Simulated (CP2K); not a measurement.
# PBE/aug-cc-pVTZ run of CO (SMILES [C-]#[O+])

What is the energy change on altering one bond length of CO at PBE/aug-cc-pVTZ? 

The calculation is run with CP2K 2026.2.

2 further runs of the same task are left out: 2 that didn't finish.

**Measured values to compare with.**

NIST CCCBDB quotes, for the gas: dipole moment 0.11 D.

The results are compared with them further down.

## (1) The molecule

The species is CO (2 atoms), meant as a singlet with charge 0. As SMILES, `[C-]#[O+]`. Geometry: relaxed at PBE0-D4/def2-TZVP.

Bond lengths: C1–O2 1.123 Å.

## (2) The energy at PBE/aug-cc-pVTZ

The input, molecule.inp:

```
&GLOBAL
   PROJECT_NAME molecule
   RUN_TYPE ENERGY
   PRINT_LEVEL MEDIUM
&END GLOBAL
&FORCE_EVAL
   METHOD QS
   &DFT
      BASIS_SET_FILE_NAME ./aug_cc_pvtz.basis
      POTENTIAL_FILE_NAME POTENTIAL
      &QS
         METHOD GAPW
         EPS_DEFAULT 1.0E-10
      &END QS
      &MGRID
         CUTOFF 280
         REL_CUTOFF 50
         NGRIDS 4
      &END MGRID
      # no periodic images
      &POISSON
         PERIODIC NONE
         POISSON_SOLVER MULTIPOLE
      &END POISSON
      &SCF
         SCF_GUESS ATOMIC
         EPS_SCF 1.0E-07
         MAX_SCF 100
         ADDED_MOS 5
         &DIAGONALIZATION
            ALGORITHM STANDARD
         &END DIAGONALIZATION
         &MIXING
            METHOD PULAY_MIXING
            ALPHA 0.3
            NBUFFER 4
         &END MIXING
      &END SCF
      # exchange and correlation
      &XC
         &XC_FUNCTIONAL
            &GGA_X_PBE
            &END GGA_X_PBE
            &GGA_C_PBE
            &END GGA_C_PBE
         &END XC_FUNCTIONAL
      &END XC
      # extra output
      &PRINT
         &MOMENTS
            PERIODIC F
            REFERENCE COM
            MAX_MOMENT 1
         &END MOMENTS
         &MO ON
            ENERGIES T
            OCCUPATION_NUMBERS T
            NDIGITS 6
            &EACH
               QS_SCF 0
            &END EACH
            ADD_LAST NUMERIC
         &END MO
         &LOWDIN ON
         &END LOWDIN
         &HIRSHFELD OFF
         &END HIRSHFELD
      &END PRINT
   &END DFT
   &SUBSYS
      # vacuum box
      &CELL
         ABC 9.6 8.9 9.1
         PERIODIC NONE
      &END CELL
      &COORD
         C      0.479900    -0.155100     0.247200
         O     -0.479900     0.155100    -0.247200
      &END COORD
      &TOPOLOGY
         &CENTER_COORDINATES
         &END CENTER_COORDINATES
      &END TOPOLOGY
      &KIND C
         BASIS_SET aug-cc-pVTZ
         POTENTIAL ALL
         LEBEDEV_GRID 194
         RADIAL_GRID 100
      &END KIND
      &KIND O
         BASIS_SET aug-cc-pVTZ
         POTENTIAL ALL
         LEBEDEV_GRID 194
         RADIAL_GRID 100
      &END KIND
   &END SUBSYS
&END FORCE_EVAL
```

On the command line:

```
OMP_NUM_THREADS=1 cp2k.psmp molecule.inp > molecule.out
```

Standard output (excerpt; [...] marks lines left out):

```text
CP2K| version string:                                       CP2K version 2026.2
[...]
 GLOBAL| Method name                                                        CP2K
[...]
 GLOBAL| Run type                                                         ENERGY
[...]
 DFT| Spin restricted Kohn-Sham (RKS) calculation                            RKS
 DFT| Multiplicity                                                             1
[...]
 DFT| Charge                                                                   0
[...]
 FUNCTIONAL| GGA_X_PBE:
[...]
 FUNCTIONAL| GGA_C_PBE:
[...]
 QS| Method:                                                                GAPW
[...]
 QS| Density cutoff [a.u.]:                                                140.0
[...]
 QS| Relative density cutoff [a.u.]:                                        25.0
[...]
                             - Atoms:                                          2
[...]
                             - Spherical basis functions:                     92
[...]
 Number of electrons:                                                         14
[...]
     1 NoMix/Diag. 0.30E+00    0.8     0.78393311      -113.4065477815 -1.13E+02
[...]
    39 Pulay/Diag. 0.30E+00    0.8     0.00000007      -113.2302597101 -4.41E-07
  *** SCF run converged in    39 steps ***
[...]
  Overlap energy of the core charge distribution:               0.00001575274216
  Self energy of the core charge distribution:               -102.02286684691975
  Core Hamiltonian energy:                                    -13.99437542956796
  Hartree energy:                                              20.80764021798548
  Exchange-correlation energy:                                 -5.18185915839511
[...]
                     Mulliken Population Analysis
 #  Atom  Element  Kind  Atomic population                           Net charge
       1     C        1          5.924708                              0.075292
       2     O        2          8.075292                             -0.075292
 # Total charge                             14.000000                 -0.000000
[...]
  Dipole moment [Debye]
    X= -0.2062990E+00 Y=  0.6689541E-01 Z= -0.1065067E+00  Total=      0.2416153
 ENERGY| Total FORCE_EVAL ( QS ) energy [hartree]           -113.230259710080645
[...]
```

Run time: 32 s. Hardware: 1 thread of Arm Neoverse V1, shared host; peak memory 0.6 GiB.

## (3) The distorted shape, same level

The input, molecule.xyz:

```xyz
2

C      1.247744    -0.403261     0.642722
O     -0.479900     0.155100    -0.247200
```

The input, gas.inp:

```
&GLOBAL
  PROJECT gas
  RUN_TYPE ENERGY
  PRINT_LEVEL MEDIUM
&END GLOBAL
&FORCE_EVAL
  METHOD QUICKSTEP
  &DFT
    BASIS_SET_FILE_NAME ./aug_cc_pvtz.basis
    POTENTIAL_FILE_NAME POTENTIAL
    # Quickstep
    &QS
      METHOD GAPW
      EPS_DEFAULT 1.0E-10
    &END QS
    # plane-wave cutoff in Ry
    &MGRID
      CUTOFF 280
      REL_CUTOFF 50
      NGRIDS 4
    &END MGRID
    &POISSON
      PERIODIC NONE
      POISSON_SOLVER MULTIPOLE
    &END POISSON
    # self-consistent field
    &SCF
      SCF_GUESS ATOMIC
      EPS_SCF 1.0E-07
      MAX_SCF 40
      &OT
        MINIMIZER CG
        PRECONDITIONER FULL_SINGLE_INVERSE
      &END OT
      &OUTER_SCF
        EPS_SCF 1.0E-07
        MAX_SCF 10
      &END OUTER_SCF
    &END SCF
    # exchange and correlation
    &XC
      &XC_FUNCTIONAL
        &GGA_X_PBE
        &END GGA_X_PBE
        &GGA_C_PBE
        &END GGA_C_PBE
      &END XC_FUNCTIONAL
    &END XC
    # extra output
    &PRINT
      &MOMENTS
        PERIODIC F
        REFERENCE COM
        MAX_MOMENT 1
      &END MOMENTS
      &MO_CUBES
        NLUMO 3
        NHOMO -1
        WRITE_CUBE F
      &END MO_CUBES
      &LOWDIN ON
      &END LOWDIN
      &HIRSHFELD OFF
      &END HIRSHFELD
      &MO_MOLDEN ON
        NDIGITS 8
        NLUMO 3
      &END MO_MOLDEN
    &END PRINT
  &END DFT
  # structure
  &SUBSYS
    &CELL
      ABC 10.3 9.2 9.5
      PERIODIC NONE
    &END CELL
    &TOPOLOGY
      COORD_FILE_NAME molecule.xyz
      COORD_FILE_FORMAT XYZ
      &CENTER_COORDINATES
      &END CENTER_COORDINATES
    &END TOPOLOGY
    &KIND C
      BASIS_SET aug-cc-pVTZ
      POTENTIAL ALL
      LEBEDEV_GRID 194
      RADIAL_GRID 100
    &END KIND
    &KIND O
      BASIS_SET aug-cc-pVTZ
      POTENTIAL ALL
      LEBEDEV_GRID 194
      RADIAL_GRID 100
    &END KIND
  &END SUBSYS
&END FORCE_EVAL
```

On the command line:

```
OMP_NUM_THREADS=1 cp2k.psmp -i gas.inp -o gas.out
```

Standard output (excerpt; [...] marks lines left out):

```text
CP2K| version string:                                       CP2K version 2026.2
[...]
 GLOBAL| Method name                                                        CP2K
[...]
 GLOBAL| Run type                                                         ENERGY
[...]
 DFT| Spin restricted Kohn-Sham (RKS) calculation                            RKS
 DFT| Multiplicity                                                             1
[...]
 DFT| Charge                                                                   0
[...]
 FUNCTIONAL| GGA_X_PBE:
[...]
 FUNCTIONAL| GGA_C_PBE:
[...]
 QS| Method:                                                                GAPW
[...]
 QS| Density cutoff [a.u.]:                                                140.0
[...]
 QS| Relative density cutoff [a.u.]:                                        25.0
[...]
                             - Atoms:                                          2
[...]
                             - Spherical basis functions:                     92
[...]
 Number of electrons:                                                         14
[...]
     1 OT CG       0.80E-01    0.9     0.71550862       -98.7644736723 -9.88E+01
[...]
    23 OT CG       0.16E-02    0.9     0.00000006      -112.9047959889 -4.26E-14
  *** SCF run converged in    23 steps ***
[...]
  Overlap energy of the core charge distribution:               0.00000000000000
  Self energy of the core charge distribution:               -102.02286684691975
  Core Hamiltonian energy:                                    -14.98964370534697
  Hartree energy:                                              21.82587451634702
  Exchange-correlation energy:                                 -4.82740967942888
[...]
                     Mulliken Population Analysis
 #  Atom  Element  Kind  Atomic population                           Net charge
       1     C        1          5.718177                              0.281823
       2     O        2          8.281823                             -0.281823
 # Total charge                             14.000000                 -0.000000
[...]
  Dipole moment [Debye]
    X=  0.1938767E+01 Y= -0.6295445E+00 Z=  0.1001889E+01  Total=      2.2713272
[...]
 HOMO - LUMO gap [eV] :    1.634190
 ENERGY| Total FORCE_EVAL ( QS ) energy [hartree]           -112.904795988933330
[...]
```

Wall time 4.1 min (1 thread of Arm Neoverse V1, shared host); peak memory 0.52 GiB.

## (4) Summary of results

Level: PBE/aug-cc-pVTZ.

```
                                                         quantity          value
                                        first shape: total energy  -113.23026 Eh
                                       first shape: dipole moment         0.24 D
                                         first shape: HOMO energy       -9.01 eV
                                         first shape: LUMO energy       -1.94 eV
                                       first shape: HOMO–LUMO gap        7.07 eV
                                    distorted shape: total energy  -112.90480 Eh
                                   distorted shape: dipole moment         2.27 D
                                     distorted shape: HOMO energy       -7.88 eV
                                     distorted shape: LUMO energy       -6.24 eV
                                   distorted shape: HOMO–LUMO gap        1.63 eV
energy change with the C1–O2 bond stretched from 1.123 to 2.022 Å       8.856 eV
```

In words: With the C1–O2 bond stretched from 1.123 to 2.022 Å the energy rises by 8.86 eV (855 kJ/mol). The first shape isn't relaxed at this level, so the change isn't measured from a minimum. A restricted reference can't describe the breaking bond well at this length. Experiment gives 0.11 D for the dipole moment (NIST CCCBDB), so the computed value is 0.13 D (120 %) too high.
